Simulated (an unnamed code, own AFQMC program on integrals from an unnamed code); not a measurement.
# N₂ (singlet): quantum Monte Carlo beside coupled cluster, cc-pVTZ

How near does AFQMC come to the top of the ladder for N₂ (singlet)?

Computed with the unnamed code, Gaussian basis, and an in-house AFQMC program on its integrals; all values are calculated. Level: cc-pVTZ, frozen cores.

The runs, in order: PBE (unrestricted); CCSD(T) on RHF; r2SCAN (unrestricted); PBE0 (unrestricted); B3LYP (unrestricted); CCSDT(Q) on RHF; wB97M-V (unrestricted); B2PLYP (unrestricted); Phaseless AFQMC, CISD trial on RHF; Phaseless AFQMC, single-determinant trial on RHF; Free-projection AFQMC, CISD trial on RHF; UHF; CCSD(T) on UHF; CCSDT(Q) on UHF; Phaseless AFQMC, CISD trial on UHF; Phaseless AFQMC, single-determinant trial on UHF; Free-projection AFQMC, CISD trial on UHF.

### 1 What is computed

The geometry is a PBE0/def2-TZVP stationary point (not a proven minimum) of the parent state, kept for this charge and spin.

2 atoms, charge 0, spin multiplicity 1.

Atoms are counted from 1 here; the program's logs count them from 0.

Bond lengths: N1–N2 1.266 Å.

### 2 PBE (unrestricted)

in.yaml

```yaml
crystal:
  periodic: [false, false, false]
  atoms:
    - {symbol: N, position_ang: [0.000000, 0.000000, 0.000000]}
    - {symbol: N, position_ang: [0.000000, 0.000000, 1.266308]}
basis:
  gaussian: {orbitals: cc-pVTZ}
magnetization: {spin_polarized: true, initial_magnetization: 0}
hamiltonian: {xc: {name: PBE}}
output: {orbitals: {seedname: orbitals}}
```

Command:

```sh
$ dft run in.yaml --threads 1 --pin off --events-out ev --progress --plain --max-ram 5632MiB --backend cpu
```

Log:

```text
Functional definition: PBE
  name "PBE"
  cite "Perdew, Burke & Ernzerhof, Phys. Rev. Lett. 77, 3865 (1996) doi:10.1103/PhysRevLett.77.3865"
  parent pbe
  parameter kappa = 0.804
  parameter beta = 0.06672455060314922
  exchange = pbe_x(kappa = kappa, mu = beta*pi^2/3)
  correlation = pbe_c(beta = beta)
350 factors; their error is unknown
mean field evaluation 1: about -2976.1587 eV, gradient 1.4e1 eV
mean field evaluation 2: about -2976.3746 eV, gradient 1.2e1 eV
mean field evaluation 4: about -2976.9099 eV, gradient 1.0e-1 eV
mean field evaluation 8: about -2976.9011 eV, gradient 2.0e-3 eV
mean field -2976.90110368 eV, -109.3990977442 hartree, gradient 1.3e-6 eV, S^2 0.000000; 0 other end points of the search recorded, 0 dependent functions left out
reference -2976.90111430 eV, -109.3990981346 hartree; 7, 7 occupied and 53, 53 virtual orbitals, 350 factors
Total energy: -2976.90111430 eV, -109.3990981346 hartree
```

Wall time 0.52 s (1 thread, shared host); peak memory 1.6 GiB.

From the report: ⟨S²⟩ of the determinant 0.000 (pure singlet: 0.00).

### 3 CCSD(T) on RHF

in.yaml

```yaml
crystal:
  periodic: [false, false, false]
  atoms:
    - {symbol: N, position_ang: [0.000000, 0.000000, 0.000000]}
    - {symbol: N, position_ang: [0.000000, 0.000000, 1.266308]}
basis:
  gaussian: {orbitals: cc-pVTZ}
magnetization: {spin_polarized: false}
correlation: {method: ccsd_t, electrons: outside_noble_gas, hamiltonian_folder: ham}
```

Command:

```sh
$ dft run in.yaml --threads 1 --pin off --events-out ev --progress --plain --max-ram 16896MiB --backend cuda --devices 0, --max-vram 18GiB
```

Log:

```text
Functional definition: HF
  name "HF"
  cite "Fock, Z. Phys. 61, 126 (1930) doi:10.1007/BF01340294"
  parent pbe
  exchange = exact_x
  correlation = 0
363 factors; integrals over basis functions are off by at most 6.6e-4 eV
mean field evaluation 1: about -2962.8375 eV, gradient 1.0e1 eV
mean field evaluation 2: about -2962.8434 eV, gradient 1.0e1 eV
mean field evaluation 4: about -2963.1625 eV, gradient 8.2e-1 eV
mean field evaluation 8: about -2963.1645 eV, gradient 2.1e-4 eV
mean field evaluation 16: about -2963.1645 eV, gradient 1.5e-6 eV
mean field -2963.16447629 eV, -108.8942859986 hartree, gradient 1.5e-6 eV, S^2 0.000000; 0 other end points of the search recorded, 0 dependent functions left out; unrestricted orbitals would lower it
2 core orbitals not correlated: weight in the atoms' cores, before any rotation towards them, 1.000 or more for the frozen orbitals, at most 0.000 for the correlated occupied ones
reference -2963.16447629 eV, -108.8942859986 hartree; 5, 5 occupied and 53, 53 virtual orbitals, 363 factors
second order -11.65150250 eV of doubles, -0.00000000 eV of singles
cycle   1  -10.22784596 eV  change     1.4e0 eV  update   1.4e-1
cycle   2  -10.93334484 eV  change   -7.1e-1 eV  update   5.4e-2
cycle   3  -11.03713069 eV  change   -1.0e-1 eV  update   1.6e-2
cycle   4  -11.06445484 eV  change   -2.7e-2 eV  update   5.0e-3
cycle   5  -11.06741172 eV  change   -3.0e-3 eV  update   1.2e-3
cycle   6  -11.06721423 eV  change    2.0e-4 eV  update   3.1e-4
cycle   7  -11.06779367 eV  change   -5.8e-4 eV  update   8.1e-5
cycle   8  -11.06775279 eV  change    4.1e-5 eV  update   1.6e-5
cycle   9  -11.06772354 eV  change    2.9e-5 eV  update   3.7e-6
cycle  10  -11.06772981 eV  change   -6.3e-6 eV  update   9.6e-7
perturbative correction -0.70690697 eV, -0.0259783520 hartree
WARN: the results are in doubt because among natural orbitals full CI differs from the method by -0.108 eV
Total energy: -2974.93911307 eV, -109.3269959192 hartree
In doubt: among natural orbitals full CI differs from the method by -0.108 eV
```

Wall time 1.3 s (1 × H100 (card shared with other runs) with 1 thread, shared host); peak host memory 1.6 GiB.

From the report: correlation -11.7746 eV; T1 0.018; largest double amplitude 0.13. The program marks this result as in doubt; its last lines say why.

This run also writes the integrals to the folder ham.

### 4 r2SCAN (unrestricted)

in.yaml

```yaml
crystal:
  periodic: [false, false, false]
  atoms:
    - {symbol: N, position_ang: [0.000000, 0.000000, 0.000000]}
    - {symbol: N, position_ang: [0.000000, 0.000000, 1.266308]}
basis:
  gaussian: {orbitals: cc-pVTZ}
magnetization: {spin_polarized: true, initial_magnetization: 0}
hamiltonian: {xc: {name: r2SCAN}}
```

Command:

```sh
$ dft run in.yaml --threads 1 --pin off --events-out ev --progress --plain --max-ram 5632MiB --backend cpu
```

Log:

```text
Functional definition: r2SCAN
  name "r2SCAN"
  cite "Furness, Kaplan, Ning, Perdew & Sun, J. Phys. Chem. Lett. 11, 8208 (2020) doi:10.1021/acs.jpclett.0c02405"
  cite "Furness, Kaplan, Ning, Perdew & Sun, J. Phys. Chem. Lett. 11, 9248 (2020) doi:10.1021/acs.jpclett.0c03077"
  parent r2scan
  parameter k0 = 0.174
  parameter k1 = 0.065
  parameter a1 = 4.9479
  exchange = r2scan_x(k0 = k0, k1 = k1, a1 = a1)
  correlation = r2scan_c
350 factors; their error is unknown
mean field evaluation 1: about -2977.8461 eV, gradient 1.1e1 eV
mean field evaluation 2: about -2978.1088 eV, gradient 8.0e0 eV
mean field evaluation 4: about -2978.3440 eV, gradient 7.0e-2 eV
mean field evaluation 8: about -2978.3395 eV, gradient 3.0e-3 eV
mean field -2978.33948000 eV, -109.4519570989 hartree, gradient 6.0e-6 eV, S^2 0.000000; 0 other end points of the search recorded, 0 dependent functions left out
reference -2978.33948352 eV, -109.4519572282 hartree; 7, 7 occupied and 53, 53 virtual orbitals, 350 factors
Total energy: -2978.33948352 eV, -109.4519572282 hartree
```

It took 0.91 s on 1 thread, shared host; peak memory 1.6 GiB.

From the report: ⟨S²⟩ of the determinant 0.000 (pure singlet: 0.00).

### 5 PBE0 (unrestricted)

in.yaml: that of step 4 with these lines changed.

```diff
@@ -8,2 +8,3 @@
 magnetization: {spin_polarized: true, initial_magnetization: 0}
-hamiltonian: {xc: {name: r2SCAN}}
+hamiltonian: {xc: {name: PBE0}}
+output: {orbitals: {seedname: orbitals}}
```

The command is unchanged.

Log:

```text
Functional definition: PBE0
  name "PBE0"
  cite "Adamo & Barone, J. Chem. Phys. 110, 6158 (1999) doi:10.1063/1.478522"
  cite "Perdew, Burke & Ernzerhof, Phys. Rev. Lett. 77, 3865 (1996) doi:10.1103/PhysRevLett.77.3865"
  parent pbe
  parameter a = 0.25
  parameter kappa = 0.804
  parameter beta = 0.06672455060314922
  exchange = (1 - a)*pbe_x(kappa = kappa, mu = beta*pi^2/3) + a*exact_x
  correlation = pbe_c(beta = beta)
356 factors; their error is unknown
mean field evaluation 1: about -2976.0742 eV, gradient 9.1e0 eV
mean field evaluation 2: about -2976.2772 eV, gradient 5.5e0 eV
mean field evaluation 4: about -2976.3882 eV, gradient 6.3e-2 eV
mean field evaluation 8: about -2976.3883 eV, gradient 6.1e-4 eV
mean field -2976.38830628 eV, -109.3802527873 hartree, gradient 1.1e-5 eV, S^2 0.000000; 0 other end points of the search recorded, 0 dependent functions left out
reference -2976.38831432 eV, -109.3802530828 hartree; 7, 7 occupied and 53, 53 virtual orbitals, 356 factors
Total energy: -2976.38831432 eV, -109.3802530828 hartree
```

Wall time 0.43 s (1 thread, shared host); peak memory 1.6 GiB.

From the report: ⟨S²⟩ of the determinant 0.000 (pure singlet: 0.00).

### 6 B3LYP (unrestricted)

in.yaml: that of step 5 with these lines changed.

```diff
@@ -8,3 +8,2 @@
 magnetization: {spin_polarized: true, initial_magnetization: 0}
-hamiltonian: {xc: {name: PBE0}}
-output: {orbitals: {seedname: orbitals}}
+hamiltonian: {xc: {name: B3LYP}}
```

Launched as before.

Log:

```text
Functional definition: B3LYP
  name "B3LYP"
  cite "Stephens, Devlin, Chabalowski & Frisch, J. Phys. Chem. 98, 11623 (1994) doi:10.1021/j100096a001"
  cite "Becke, Phys. Rev. A 38, 3098 (1988) doi:10.1103/PhysRevA.38.3098"
  cite "Lee, Yang & Parr, Phys. Rev. B 37, 785 (1988) doi:10.1103/PhysRevB.37.785"
  cite "Vosko, Wilk & Nusair, Can. J. Phys. 58, 1200 (1980) doi:10.1139/p80-159"
  parameter a0 = 0.2
  parameter ax = 0.72
  parameter ac = 0.81
  exchange = (1 - a0 - ax)*slater_x + ax*b88_x + a0*exact_x
  correlation = (1 - ac)*vwn_rpa_c + ac*lyp_c
350 factors; their error is unknown
mean field evaluation 1: about -2979.4591 eV, gradient 1.1e1 eV
mean field evaluation 2: about -2979.7000 eV, gradient 7.5e0 eV
mean field evaluation 4: about -2979.9169 eV, gradient 6.8e-2 eV
mean field evaluation 8: about -2979.9157 eV, gradient 5.6e-4 eV
mean field -2979.91572356 eV, -109.5098829813 hartree, gradient 1.3e-5 eV, S^2 0.000000; 0 other end points of the search recorded, 0 dependent functions left out
reference -2979.91581893 eV, -109.5098864862 hartree; 7, 7 occupied and 53, 53 virtual orbitals, 350 factors
Total energy: -2979.91581893 eV, -109.5098864862 hartree
```

It took 0.42 s on 1 thread, shared host; peak memory 1.6 GiB.

From the report: ⟨S²⟩ of the determinant 0.000 (pure singlet: 0.00).

### 7 CCSDT(Q) on RHF

in.yaml: that of step 6 with these lines changed.

```diff
@@ -7,3 +7,3 @@
   gaussian: {orbitals: cc-pVTZ}
-magnetization: {spin_polarized: true, initial_magnetization: 0}
-hamiltonian: {xc: {name: B3LYP}}
+magnetization: {spin_polarized: false}
+correlation: {method: ccsdt_q, electrons: outside_noble_gas}
```

Command:

```sh
$ dft run in.yaml --threads 1 --pin off --events-out ev --progress --plain --max-ram 16896MiB --backend cuda --devices 0, --max-vram 18GiB
```

Log:

```text
Functional definition: HF
  name "HF"
  cite "Fock, Z. Phys. 61, 126 (1930) doi:10.1007/BF01340294"
  parent pbe
  exchange = exact_x
  correlation = 0
725 factors; integrals over basis functions are off by at most 1.9e-7 eV
mean field evaluation 1: about -2962.8375 eV, gradient 1.0e1 eV
mean field evaluation 2: about -2962.8435 eV, gradient 1.0e1 eV
mean field evaluation 4: about -2963.1625 eV, gradient 8.2e-1 eV
mean field evaluation 8: about -2963.1645 eV, gradient 2.1e-4 eV
mean field evaluation 16: about -2963.1645 eV, gradient 1.5e-6 eV
mean field -2963.16449275 eV, -108.8942866036 hartree, gradient 1.5e-6 eV, S^2 0.000000; 0 other end points of the search recorded, 0 dependent functions left out; unrestricted orbitals would lower it
2 core orbitals not correlated: weight in the atoms' cores, before any rotation towards them, 1.000 or more for the frozen orbitals, at most 0.000 for the correlated occupied ones
reference -2963.16449275 eV, -108.8942866036 hartree; 5, 5 occupied and 53, 53 virtual orbitals, 725 factors
second order -11.65153380 eV of doubles, -0.00000000 eV of singles
cycle   1  -10.22784969 eV  change     1.4e0 eV  update   1.6e-1
cycle   2  -11.29057257 eV  change    -1.1e0 eV  update   1.0e-1
cycle   3  -11.76698608 eV  change   -4.8e-1 eV  update   2.4e-2
cycle   4  -11.71902393 eV  change    4.8e-2 eV  update   7.9e-3
cycle   5  -11.72862367 eV  change   -9.6e-3 eV  update   4.9e-3
cycle   6  -11.74236494 eV  change   -1.4e-2 eV  update   1.7e-3
cycle   7  -11.74454069 eV  change   -2.2e-3 eV  update   6.3e-4
cycle   8  -11.74421342 eV  change    3.3e-4 eV  update   1.6e-4
cycle   9  -11.74391382 eV  change    3.0e-4 eV  update   6.1e-5
cycle  10  -11.74387188 eV  change    4.2e-5 eV  update   1.8e-5
cycle  11  -11.74391344 eV  change   -4.2e-5 eV  update   7.8e-6
cycle  12  -11.74391046 eV  change    3.0e-6 eV  update   3.2e-6
cycle  13  -11.74392026 eV  change   -9.8e-6 eV  update   1.4e-6
cycle  14  -11.74392111 eV  change   -8.5e-7 eV  update   4.4e-7
perturbative correction -0.11053767 eV, -0.0040621845 hartree
Total energy: -2975.01895153 eV, -109.3299299286 hartree
```

Wall time 1.4 s (1 × H100 (card shared with other runs) with 1 thread, shared host); peak host memory 1.6 GiB.

From the report: correlation -11.8545 eV; T1 0.017; largest double amplitude 0.15.

### 8 wB97M-V (unrestricted)

in.yaml

```yaml
crystal:
  periodic: [false, false, false]
  atoms:
    - {symbol: N, position_ang: [0.000000, 0.000000, 0.000000]}
    - {symbol: N, position_ang: [0.000000, 0.000000, 1.266308]}
basis:
  gaussian: {orbitals: cc-pVTZ}
magnetization: {spin_polarized: true, initial_magnetization: 0}
hamiltonian: {xc: {name: wB97M-V}}
output: {orbitals: {seedname: orbitals}}
```

Command:

```sh
$ dft run in.yaml --threads 1 --pin off --events-out ev --progress --plain --max-ram 5632MiB --backend cpu
```

Log:

```text
Functional definition: wB97M-V
  name "wB97M-V"
  cite "Mardirossian & Head-Gordon, J. Chem. Phys. 144, 214110 (2016) doi:10.1063/1.4952647"
  cite "Becke, J. Chem. Phys. 107, 8554 (1997) doi:10.1063/1.475007"
  cite "Vydrov & Van Voorhis, J. Chem. Phys. 133, 244103 (2010) doi:10.1063/1.3521275"
  # Of w^i u^j: cxij and so on, Table III.
  parameter omega = 0.3/bohr
  parameter cx = 0.15
  parameter cx01 = 1.007
  parameter cx10 = 0.259
  parameter css00 = 0.443
  parameter css04 = -1.437
  parameter css10 = -4.535
  parameter css20 = -3.390
  parameter css43 = 4.278
  parameter cos00 = 1.000
  parameter cos10 = 1.358
  parameter cos20 = 2.924
  parameter cos21 = -8.812
  parameter cos60 = -1.390
  parameter cos61 = 9.142
  parameter b = 6.0
  parameter c = 0.01
  gx(w, u) = 1 - cx + cx01*u + cx10*w
  gss(w, u) = css00 + css04*u^4 + css10*w + css20*w^2 + css43*w^4*u^3
  gos(w, u) = cos00 + cos10*w + (cos20 + cos21*u)*w^2 + (cos60 + cos61*u)*w^6
  exchange = spin_sum(e_x_unif_sr(omega)*gx(b97_w, b97_u_x)) + cx*exact_x_sr(omega) + exact_x_lr(omega)
  correlation = spin_sum(e_c_pw_mod_same_spin*gss(b97_w, b97_u_same))
      + integral(e_c_pw_mod_opposite_spin*gos(b97_w_opposite, b97_u_opposite)) + vv10(b, c)
350 factors; their error is unknown
54 factors; integrals over basis functions are off by at most 1.2e-4 eV
mean field evaluation 1: about -2979.0736 eV, gradient 6.4e0 eV
mean field evaluation 2: about -2979.2191 eV, gradient 2.0e0 eV
mean field evaluation 4: about -2979.2315 eV, gradient 7.3e-2 eV
mean field evaluation 8: about -2979.2286 eV, gradient 5.9e-4 eV
mean field -2979.22862594 eV, -109.4846326095 hartree, gradient 2.7e-6 eV, S^2 0.000000; 0 other end points of the search recorded, 0 dependent functions left out
reference -2979.22864205 eV, -109.4846332015 hartree; 7, 7 occupied and 53, 53 virtual orbitals, 350 factors
Total energy: -2979.22864205 eV, -109.4846332015 hartree
```

It took 1.2 s on 1 thread, shared host; peak memory 1.6 GiB.

From the report: ⟨S²⟩ of the determinant 0.000 (pure singlet: 0.00).

### 9 B2PLYP (unrestricted)

in.yaml: that of step 8 with these lines changed.

```diff
@@ -8,3 +8,3 @@
 magnetization: {spin_polarized: true, initial_magnetization: 0}
-hamiltonian: {xc: {name: wB97M-V}}
-output: {orbitals: {seedname: orbitals}}
+hamiltonian: {xc: {name: B2PLYP}}
+correlation: {electrons: outside_noble_gas}
```

Same command.

Log:

```text
Functional definition: B2PLYP
  name "B2PLYP"
  cite "Grimme, J. Chem. Phys. 124, 034108 (2006) doi:10.1063/1.2148954"
  cite "Becke, Phys. Rev. A 38, 3098 (1988) doi:10.1103/PhysRevA.38.3098"
  cite "Lee, Yang & Parr, Phys. Rev. B 37, 785 (1988) doi:10.1103/PhysRevB.37.785"
  parameter a = 0.53
  parameter c = 0.27
  exchange = (1 - a)*b88_x + a*exact_x
  correlation = (1 - c)*lyp_c + c*(mp2_os + mp2_ss)
363 factors; integrals over basis functions are off by at most 6.6e-4 eV
mean field evaluation 1: about -2974.0459 eV, gradient 6.3e0 eV
mean field evaluation 2: about -2974.0480 eV, gradient 6.3e0 eV
mean field evaluation 4: about -2974.2245 eV, gradient 3.9e-1 eV
mean field evaluation 8: about -2974.2253 eV, gradient 2.4e-4 eV
mean field evaluation 16: about -2974.1905 eV, gradient 4.1e-1 eV
mean field evaluation 32: about -2974.2250 eV, gradient 2.5e-2 eV
mean field -2974.22533757 eV, -109.3007651535 hartree, gradient 8.5e-7 eV, S^2 0.000000; 6 other end points of the search recorded, 0 dependent functions left out
2 core orbitals not correlated: weight in the atoms' cores, before any rotation towards them, 1.000 or more for the frozen orbitals, at most 0.000 for the correlated occupied ones
reference -2974.22539888 eV, -109.3007674063 hartree; 5, 5 occupied and 53, 53 virtual orbitals, 363 factors
second order -15.07126930 eV of doubles, -0.00000000 eV of singles
Total energy: -2978.29464159 eV, -109.4503093178 hartree
```

It took 1.5 s on 1 thread, shared host; peak memory 1.6 GiB.

From the report: ⟨S²⟩ of the determinant 0.000 (pure singlet: 0.00).

### 10 Phaseless AFQMC, CISD trial on RHF

It reads the integrals that the CCSD(T) run on this determinant wrote.

Command:

```sh
$ afqmc ham --method phaseless --trial cisd --walkers 4000 --populations 20 --least-time 60 --time-step 0.005 --steps-per-block 50 --equilibration-blocks 28 --max-blocks 4000 --target-error 0.00019 --factor-cut 1e-05 --seed 6306 --release-times 0.24,0.5,1,1.5 --release-step 0.02 --release-every 3 --taylor-order 6
```

Log:

```text
orbitals 58  electrons 5 5  factors 363 of 363
reference energy -108.89428600 Eh
CCSD correlation -0.40673140 Eh in 11 cycles, weight of the determinant in the CISD state 0.8599
energy of the start -109.301036 Eh
 block  time / (1/Eh)  mean weight  energy / Eh
     1     0.250  0.9996  -109.300132
     2     0.500  1.0001  -109.307963
     3     0.750  0.9997  -109.314646
     4     1.000  1.0001  -109.319222
     5     1.250  1.0000  -109.322373
     6     1.500  1.0000  -109.325591
     7     1.750  1.0003  -109.325301
     8     2.000  1.0002  -109.329041
     9     2.250  1.0001  -109.329711
    10     2.500  0.9996  -109.334957
    15     3.750  0.9999  -109.326590
    22     5.500  0.9998  -109.329483
    29     7.250  1.0002  -109.327827
    36     9.000  1.0001  -109.336298
    43    10.750  1.0000  -109.325479
    50    12.500  1.0000  -109.328715
    57    14.250  0.9999  -109.330931
    64    16.000  0.9992  -109.327369
    71    17.750  0.9998  -109.327088
    78    19.500  1.0000  -109.325888
    85    21.250  0.9998  -109.322874
    92    23.000  0.9999  -109.328915
    99    24.750  0.9999  -109.326762
   106    26.500  0.9999  -109.325844
   113    28.250  1.0001  -109.328503
   120    30.000  1.0002  -109.326914
   127    31.750  1.0004  -109.328252
   134    33.500  1.0002  -109.326551
   141    35.250  0.9998  -109.324372
   148    37.000  0.9998  -109.329285
   155    38.750  1.0001  -109.329511
   162    40.500  1.0000  -109.327777
   169    42.250  1.0006  -109.328190
   176    44.000  1.0002  -109.327262
   183    45.750  1.0003  -109.324344
   190    47.500  1.0000  -109.328003
   197    49.250  1.0000  -109.324082
   204    51.000  0.9994  -109.328892
   211    52.750  0.9998  -109.328606
   218    54.500  1.0001  -109.327817
   225    56.250  0.9998  -109.324165
   232    58.000  1.0003  -109.328572
   239    59.750  1.0004  -109.336409
   246    61.500  1.0005  -109.329001
   253    63.250  1.0008  -109.327961
   260    65.000  0.9997  -109.331439
   267    66.750  0.9999  -109.328420
   274    68.500  1.0000  -109.329337
   281    70.250  0.9999  -109.329621
   288    72.000  0.9997  -109.328700
   295    73.750  0.9999  -109.325486
   302    75.500  1.0002  -109.327077
error from the spread of 20 populations
released: time / (1/Eh)  energy / Eh  error  mean overlap
  0.24  -109.328559  0.000183  0.9982
  0.50  -109.328871  0.000128  0.9963
  1.00  -109.329345  0.000161  0.9920
  1.50  -109.329642  0.000190  0.9871
energy -109.327950 +/- 0.000175 Eh
```

Energy -2974.9651 ± 0.0048 eV. Caveats: constraint bias not in the error; large difference.

[end of part 1 of 2]

Hardware for the runs behind this: 1 to 2 threads (processor not recorded), plus one NVIDIA H100 GPU for 3 of the runs. Some GPUs were shared, and the unnamed code was a development build.
